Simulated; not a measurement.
# PH4 (doublet): correlated methods under varied settings at a displaced geometry (v2)

What do other methods and options give for PH4 (doublet) at this geometry, and how long do they take?

The runs use an electronic-structure code, Gaussian basis; the settings change from run to run.

15 further runs of the same task are left out: 4 that didn't finish, 11 set aside as unsound or not needed.

## 1. What is computed

The geometry is a PBE0/def2-TZVP stationary point (not a proven minimum) with its atoms shifted at random (size 0.100 Å).

5 atoms, charge 0, spin multiplicity 2.

Atoms are counted from 1 here; the program's logs count them from 0.

Bond lengths: P1–H2 1.504 Å, P1–H3 1.451 Å, P1–H4 1.475 Å, P1–H5 1.437 Å. Angles: H2–P1–H3 88.6°, H2–P1–H4 89.9°, H2–P1–H5 176.1°, H3–P1–H4 98.3°, H3–P1–H5 92.9°, H4–P1–H5 86.3°.

## 2. CASSCF(1,3)/STO-3G

File in.yaml:

```yaml
crystal:
  periodic: [false, false, false]
  atoms:
    - {symbol: P, position_ang: [0.056179, 0.005570, 0.001285]}
    - {symbol: H, position_ang: [0.007255, 0.013944, -1.501789]}
    - {symbol: H, position_ang: [-0.940332, 1.059758, 0.004698]}
    - {symbol: H, position_ang: [-0.857223, -1.151987, 0.022912]}
    - {symbol: H, position_ang: [0.063925, -0.092883, 1.434697]}
basis:
  gaussian: {orbitals: STO-3G, point_charges: [{charge: 0.50, position_ang: [3.021, -0.313, -0.011]}]}
magnetization: {spin_polarized: false, initial_magnetization: 1}
correlation: {active_space: {window: {electrons: 1, orbitals: 3}}}
accuracy: high
```

Run with:

```bash
$ dft run in.yaml --threads 1 --pin off --events-out ev --progress --plain --max-ram 2393MiB
```

The log of the run:

```text
Functional definition: HF
  name "HF"
  cite "Fock, Z. Phys. 61, 126 (1930) doi:10.1007/BF01340294"
  parent pbe
  exchange = exact_x
  correlation = 0
201 factors; integrals over basis functions are off by at most 1.4e-8 eV
mean field evaluation 1: about -9225.9911 eV, gradient 3.0e0 eV
mean field evaluation 2: about -9226.0377 eV, gradient 2.9e0 eV
mean field evaluation 4: about -9226.0916 eV, gradient 3.1e-1 eV
mean field evaluation 8: about -9226.0959 eV, gradient 1.2e-6 eV
mean field -9226.09589150 eV, -339.0527703401 hartree, gradient 5.4e-8 eV, S^2 0.750000; 0 other end points of the search recorded, 0 dependent functions left out
reference -9226.09589150 eV, -339.0527703401 hartree; 10, 9 occupied and 3, 4 virtual orbitals, 201 factors
state -9226.09589150 eV, -339.0527703401 hartree
Total energy: -9226.09589150 eV, -339.0527703401 hartree
```

It took 0.09 s on 1 thread of Arm Neoverse V2, shared host.

From the report: 3 determinants; active occupations 1.00, 0.00, 0.00. With so small a space the active step adds no correlation: the energy is the mean field's.

## 3. CISDT/STO-3G

Changes to in.yaml since step 2:

```diff
@@ -9,5 +9,5 @@
 basis:
-  gaussian: {orbitals: STO-3G, point_charges: [{charge: 0.50, position_ang: [3.021, -0.313, -0.011]}]}
+  gaussian: {orbitals: STO-3G}
 magnetization: {spin_polarized: false, initial_magnetization: 1}
-correlation: {active_space: {window: {electrons: 1, orbitals: 3}}}
-accuracy: high
+correlation: {active_space: {ras: {orbitals: [4, 1, 3], electrons: 9, max_holes: 3, max_particles: 3}, fixed_orbitals: true}}
+output: {forces: true}
```

Same command.

The log of the run:

```text
Functional definition: HF
  name "HF"
  cite "Fock, Z. Phys. 61, 126 (1930) doi:10.1007/BF01340294"
  parent pbe
  exchange = exact_x
  correlation = 0
146 factors; integrals over basis functions are off by at most 1.6e-5 eV
mean field evaluation 1: about -9225.9483 eV, gradient 3.5e0 eV
mean field evaluation 2: about -9225.9921 eV, gradient 3.5e0 eV
mean field evaluation 4: about -9226.0553 eV, gradient 2.9e-1 eV
mean field evaluation 8: about -9226.0586 eV, gradient 2.0e-6 eV
mean field -9226.05863240 eV, -339.0514010936 hartree, gradient 3.9e-6 eV, S^2 0.750000; 0 other end points of the search recorded, 0 dependent functions left out
reference -9226.05863240 eV, -339.0514010936 hartree; 10, 9 occupied and 3, 4 virtual orbitals, 146 factors
state -9228.28372949 eV, -339.1331719034 hartree
the calculation of the forces begins
Total energy: -9228.28372949 eV, -339.1331719034 hartree
Atom 0 at     0.056179     0.005570     0.001285 Å, force    -1.712454    -0.648406    -0.527328 eV/Å
Atom 1 at     0.007255     0.013944    -1.501789 Å, force    -0.003654    -0.017673    -1.409144 eV/Å
Atom 2 at    -0.940332     1.059758     0.004698 Å, force     0.725309    -0.979755     0.235921 eV/Å
Atom 3 at    -0.857223    -1.151987     0.022912 Å, force     0.909996     1.396841    -0.321837 eV/Å
Atom 4 at     0.063925    -0.092883     1.434697 Å, force     0.080804     0.248993     2.022387 eV/Å
Dipole moment:    -0.053491     0.013639     0.029142 e Å
```

Wall time 0.18 s (1 thread of Arm Neoverse V2, shared host).

From the report: 1,660 determinants.

## 4. MP2 on ROHF/cc-pVDZ

Changes to in.yaml since step 3:

```diff
@@ -9,5 +9,5 @@
 basis:
-  gaussian: {orbitals: STO-3G}
+  gaussian: {orbitals: cc-pVDZ}
 magnetization: {spin_polarized: false, initial_magnetization: 1}
-correlation: {active_space: {ras: {orbitals: [4, 1, 3], electrons: 9, max_holes: 3, max_particles: 3}, fixed_orbitals: true}}
+correlation: {method: mp2, electrons: all}
 output: {forces: true}
```

The command is unchanged.

The log of the run:

```text
Functional definition: HF
  name "HF"
  cite "Fock, Z. Phys. 61, 126 (1930) doi:10.1007/BF01340294"
  parent pbe
  exchange = exact_x
  correlation = 0
363 factors; integrals over basis functions are off by at most 1.2e-3 eV
mean field evaluation 1: about -9331.4549 eV, gradient 9.0e0 eV
mean field evaluation 2: about -9331.4766 eV, gradient 9.0e0 eV
mean field evaluation 4: about -9332.0229 eV, gradient 5.7e-1 eV
mean field evaluation 8: about -9332.0297 eV, gradient 6.4e-2 eV
mean field -9332.02980501 eV, -342.9457698572 hartree, gradient 4.5e-6 eV, S^2 0.750000; 0 other end points of the search recorded, 0 dependent functions left out
mean field evaluation 16: about -9332.1159 eV, gradient 2.8e0 eV
reference -9332.02980501 eV, -342.9457698572 hartree; 10, 9 occupied and 28, 29 virtual orbitals, 363 factors
second order -4.26932235 eV of doubles, -0.10520120 eV of singles
the calculation of the forces begins
Total energy: -9336.40432857 eV, -343.1065306327 hartree
Atom 0 at     0.056179     0.005570     0.001285 Å, force    -1.899445    -0.517564    -0.683772 eV/Å
Atom 1 at     0.007255     0.013944    -1.501789 Å, force     0.341284    -0.005996    -0.619916 eV/Å
Atom 2 at    -0.940332     1.059758     0.004698 Å, force     0.497037    -0.494820     0.158272 eV/Å
Atom 3 at    -0.857223    -1.151987     0.022912 Å, force     0.646743     0.829276    -0.233626 eV/Å
Atom 4 at     0.063925    -0.092883     1.434697 Å, force     0.414380     0.189105     1.379042 eV/Å
Dipole moment:    -0.062166     0.009064     0.033720 e Å
```

Run time: 0.36 s. Hardware: 1 thread of Arm Neoverse V2, shared host.

## 5. HF/cc-pVDZ

Changes to in.yaml since step 4:

```diff
@@ -10,4 +10,5 @@
   gaussian: {orbitals: cc-pVDZ}
-magnetization: {spin_polarized: false, initial_magnetization: 1}
-correlation: {method: mp2, electrons: all}
-output: {forces: true}
+magnetization: {spin_polarized: true, initial_magnetization: 1}
+hamiltonian: {xc: hf}
+scf: {lower_state_search: light}
+output: {forces: true, orbitals: {seedname: orbitals}}
```

Launched as before.

The log of the run:

```text
Functional definition: HF
  name "HF"
  cite "Fock, Z. Phys. 61, 126 (1930) doi:10.1007/BF01340294"
  parent pbe
  exchange = exact_x
  correlation = 0
363 factors; integrals over basis functions are off by at most 1.2e-3 eV
mean field evaluation 1: about -9331.4670 eV, gradient 7.6e0 eV
mean field evaluation 2: about -9331.4884 eV, gradient 7.6e0 eV
mean field evaluation 4: about -9332.2273 eV, gradient 7.7e-1 eV
mean field evaluation 8: about -9332.2404 eV, gradient 3.1e-3 eV
mean field -9332.24038419 eV, -342.9535084993 hartree, gradient 1.9e-5 eV, S^2 0.779504; 0 other end points of the search recorded, 0 dependent functions left out
the calculation of the forces begins
reference -9332.24038419 eV, -342.9535084993 hartree; 10, 9 occupied and 28, 29 virtual orbitals, 363 factors
Total energy: -9332.24038419 eV, -342.9535084993 hartree
Atom 0 at     0.056179     0.005570     0.001285 Å, force    -2.380128    -0.575777    -0.645721 eV/Å
Atom 1 at     0.007255     0.013944    -1.501789 Å, force     0.483674     0.001500    -0.668115 eV/Å
Atom 2 at    -0.940332     1.059758     0.004698 Å, force     0.594540    -0.496418     0.174439 eV/Å
Atom 3 at    -0.857223    -1.151987     0.022912 Å, force     0.731665     0.841543    -0.261165 eV/Å
Atom 4 at     0.063925    -0.092883     1.434697 Å, force     0.570248     0.229152     1.400562 eV/Å
Dipole moment:    -0.036167     0.013575     0.035388 e Å
```

Wall time 0.21 s (1 thread of Arm Neoverse V2, shared host).

From the report: ⟨S²⟩ of the determinant 0.780 (pure doublet: 0.75).

## 6. MRCISD+Q(1,4)/6-31G

Changes to in.yaml since step 5:

```diff
@@ -9,6 +9,4 @@
 basis:
-  gaussian: {orbitals: cc-pVDZ}
-magnetization: {spin_polarized: true, initial_magnetization: 1}
-hamiltonian: {xc: hf}
-scf: {lower_state_search: light}
-output: {forces: true, orbitals: {seedname: orbitals}}
+  gaussian: {orbitals: 6-31G}
+magnetization: {spin_polarized: false, initial_magnetization: 1}
+correlation: {method: fic_mrcisd_q, electrons: all, active_space: {window: {electrons: 1, orbitals: 4}}}
```

The command is unchanged.

The log of the run:

```text
Functional definition: HF
  name "HF"
  cite "Fock, Z. Phys. 61, 126 (1930) doi:10.1007/BF01340294"
  parent pbe
  exchange = exact_x
  correlation = 0
268 factors; integrals over basis functions are off by at most 2.5e-4 eV
mean field evaluation 1: about -9329.1401 eV, gradient 8.0e0 eV
mean field evaluation 2: about -9329.1440 eV, gradient 8.0e0 eV
mean field evaluation 4: about -9329.4863 eV, gradient 2.7e-1 eV
mean field evaluation 8: about -9329.4876 eV, gradient 2.1e-6 eV
mean field -9329.48764973 eV, -342.8523473738 hartree, gradient 2.3e-6 eV, S^2 0.750000; 0 other end points of the search recorded, 0 dependent functions left out
reference -9329.48764973 eV, -342.8523473738 hartree; 10, 9 occupied and 11, 12 virtual orbitals, 268 factors
state -9329.48764973 eV, -342.8523473738 hartree
contracted CI cycle   1: correlation 0.00000000 eV, 0.0000000000 hartree, residual 1.23e1 eV
contracted CI cycle   2: correlation -2.61799460 eV, -0.0962095272 hartree, residual 2.54e0 eV
contracted CI cycle   3: correlation -2.72944450 eV, -0.1003052353 hartree, residual 8.24e-1 eV
contracted CI cycle   4: correlation -2.73674866 eV, -0.1005736583 hartree, residual 1.87e-1 eV
contracted CI cycle   5: correlation -2.73729964 eV, -0.1005939062 hartree, residual 4.54e-2 eV
contracted CI cycle   6: correlation -2.73734046 eV, -0.1005954066 hartree, residual 1.40e-2 eV
contracted CI cycle   7: correlation -2.73734439 eV, -0.1005955508 hartree, residual 4.76e-3 eV
contracted CI cycle   8: correlation -2.73734476 eV, -0.1005955643 hartree, residual 1.26e-3 eV
state -9329.48764973 eV, -342.8523473738 hartree; corrected -9332.41796263 eV, -342.9600343866 hartree
WARN: 3 active orbitals are nearly empty or full. The corrections depend on them more than the energy does, and are more stable in an active space without them
Total energy: -9332.41796263 eV, -342.9600343866 hartree
```

Run time: 0.33 s. Hardware: 1 thread of Arm Neoverse V2, shared host.

From the report: 4 determinants; active occupations 1.00, 0.00, 0.00, 0.00. The report marks this result as in doubt.

## 7. CCSD/cc-pVDZ

Changes to in.yaml since step 6:

```diff
@@ -9,4 +9,6 @@
 basis:
-  gaussian: {orbitals: 6-31G}
+  gaussian: {orbitals: cc-pVDZ}
 magnetization: {spin_polarized: false, initial_magnetization: 1}
-correlation: {method: fic_mrcisd_q, electrons: all, active_space: {window: {electrons: 1, orbitals: 4}}}
+hamiltonian: {xc: {name: r2SCAN}}
+correlation: {method: ccsd, electrons: outside_noble_gas, diis_vectors: 12}
+scf: {lower_state_search: off}
```

Launched as before.

The log of the run:

```text
Functional definition: r2SCAN
  name "r2SCAN"
  cite "Furness, Kaplan, Ning, Perdew & Sun, J. Phys. Chem. Lett. 11, 8208 (2020) doi:10.1021/acs.jpclett.0c02405"
  cite "Furness, Kaplan, Ning, Perdew & Sun, J. Phys. Chem. Lett. 11, 9248 (2020) doi:10.1021/acs.jpclett.0c03077"
  parent r2scan
  parameter k0 = 0.174
  parameter k1 = 0.065
  parameter a1 = 4.9479
  exchange = r2scan_x(k0 = k0, k1 = k1, a1 = a1)
  correlation = r2scan_c
these checks for a lower state are left out or cut short: stability, starts, cluster_reference, orbital_swaps, neighbouring_geometries, increment
363 factors; integrals over basis functions are off by at most 1.2e-3 eV
mean field evaluation 1: about -9349.8567 eV, gradient 9.2e0 eV
mean field evaluation 2: about -9349.8529 eV, gradient 9.2e0 eV
mean field evaluation 4: about -9350.2208 eV, gradient 7.4e-1 eV
mean field evaluation 8: about -9350.2226 eV, gradient 1.4e-2 eV
mean field -9350.22261995 eV, -343.6143434747 hartree, gradient 9.0e-6 eV, S^2 0.750000; 0 other end points of the search recorded, 0 dependent functions left out
5 core orbitals not correlated: weight in the atoms' cores, before any rotation towards them, 1.000 or more for the frozen orbitals, at most 0.000 for the correlated occupied ones
reference -9331.79809245 eV, -342.9372545775 hartree; 5, 4 occupied and 28, 29 virtual orbitals, 363 factors
second order -4.21554101 eV of doubles, -0.25410826 eV of singles
cycle   1  -5.01131137 eV  change   -5.4e-1 eV  update   5.2e-2
cycle   2  -5.19571271 eV  change   -1.8e-1 eV  update   1.7e-2
cycle   3  -5.21184551 eV  change   -1.6e-2 eV  update   4.5e-3
cycle   4  -5.21214228 eV  change   -3.0e-4 eV  update   1.6e-3
cycle   5  -5.21169125 eV  change    4.5e-4 eV  update   6.5e-4
cycle   6  -5.21172037 eV  change   -2.9e-5 eV  update   2.2e-4
cycle   7  -5.21175106 eV  change   -3.1e-5 eV  update   7.3e-5
cycle   8  -5.21174252 eV  change    8.5e-6 eV  update   2.6e-5
cycle   9  -5.21174044 eV  change    2.1e-6 eV  update   7.4e-6
Total energy: -9337.00983288 eV, -343.1287825059 hartree
Checks for a lower state left out: stability, starts, cluster_reference, orbital_swaps, neighbouring_geometries, increment
```

Run time: 1.1 s. Hardware: 1 thread of Arm Neoverse V2, shared host.

From the report: correlation -5.2117 eV; T1 0.022; largest double amplitude 0.04. The orbitals are Kohn-Sham ones, so correlation energy and T1 don't compare with those on Hartree-Fock orbitals.

(Continued in part 2 of 2.)
